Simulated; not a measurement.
System: rock-salt MgSe. Method: r²SCAN (plane waves, PAW).

Settings: plane-wave cutoff 500 eV, 12×12×12 k mesh, Fermi–Dirac smearing 0.05 eV, scalar-relativistic PAW data made under PBE.

Computed at the level's own relaxed cell.

**Question.** Give the computed volume per atom, equilibrium lattice constant a and band gap.

**Answer.** 
- volume per atom: 20.48 Å³/atom
- equilibrium lattice constant a: 5.472 Å
- band gap: 2.48 eV (on the SCF k mesh)

Measured, for comparison: equilibrium volume per atom 20.35 Å³/atom, lattice constant a 5.46 Å (room temperature, no zero-point or thermal correction; as tabulated in Lucero et al. (2012), arXiv:1111.4515). Computed (rounded) less measured: equilibrium volume per atom +0.6 %, lattice constant a +0.2 %.

Spin–orbit coupling is not included.

The computed numbers hold no vibrational or temperature effects.

Computing time: around 11 core-seconds (rough).
